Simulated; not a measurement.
Ga2O3: computed property card

Ga$_{2}$O$_{3}$:
```yaml
crystal:
  lattice:
    - [6.22769, 1.54164, 0.00000]
    - [-6.22769, 1.54164, 0.00000]
    - [-1.39169, 0.00000, 5.71013]
  atoms:
    - { symbol: Ga, position: [0.34150, 0.65850, 0.68581] }
    - { symbol: Ga, position: [0.65850, 0.34150, 0.31419] }
    - { symbol: Ga, position: [0.91010, 0.08990, 0.20526] }
    - { symbol: Ga, position: [0.08990, 0.91010, 0.79474] }
    - { symbol: O, position: [0.50399, 0.49601, 0.74331] }
    - { symbol: O, position: [0.49601, 0.50399, 0.25669] }
    - { symbol: O, position: [0.82630, 0.17370, 0.43565] }
    - { symbol: O, position: [0.17370, 0.82630, 0.56435] }
    - { symbol: O, position: [0.16350, 0.83650, 0.10916] }
    - { symbol: O, position: [0.83650, 0.16350, 0.89084] }
```

Space group C2/m (No. 12); conventional cell a = 12.4554 Å, b = 3.0833 Å, c = 5.8773 Å, α = γ = 90.00°, β = 103.70°.

Method: PBE in a plane-wave PAW code. The cell and atoms are relaxed at this level. Other levels are named where they apply.

**Cell and energy**

* **Volume per atom**: 10.96 Å³
* **Density**: 5.68 g/cm³
* **Formation energy from the elements (no fitted shifts)**: -1.81 eV/atom

**Electronic structure**

- Band gap: 2.01 eV (smallest direct gap 2.04 eV)
- Valence-band maximum: on the M2–D line, 19 % of the way from M2 (k = 0.448, 0.458, -0.500 in fractions of the reciprocal vectors)
- Conduction-band minimum: at Γ
- Electron effective mass: 0.22, 0.22, 0.23 mₑ (principal values)
- Electron effective mass with spin–orbit coupling: 0.22, 0.22, 0.23 mₑ (principal values)
- Hole effective mass: 3.4, 4.0, 4.7 mₑ (principal values)
- Hole effective mass with spin–orbit coupling: 3.4, 4.0, 4.7 mₑ (principal values)
- Gap with spin–orbit coupling: 2.01 eV

**Mechanics**

- Bulk modulus (Birch–Murnaghan fit): 1530 kbar
- Pressure derivative B′: 3.8

Measured values beside these (the calculation is for a static lattice, so differences also hold thermal and zero-point effects unless the basis says static lattice):

```tsv
quantity	measured	PBE	basis and source
gap (eV)	4.85	2.01 (2.01 with spin–orbit coupling)	ARPES, indirect, as cited; room temperature; as given in Kelsey A. Mengle, Guangsha Shi, Dylan Bayerl et al., Applied Physics Letters (2016), arXiv:1902.02681
```

The cell was relaxed with PBE under the symmetry of its start. The references are the lowest solids computed at this level, not always the standard phases (solids in place of the gases). Spin–orbit coupling is left out wherever it is not named.

Potentials: the earlier of the program's two PAW sets.
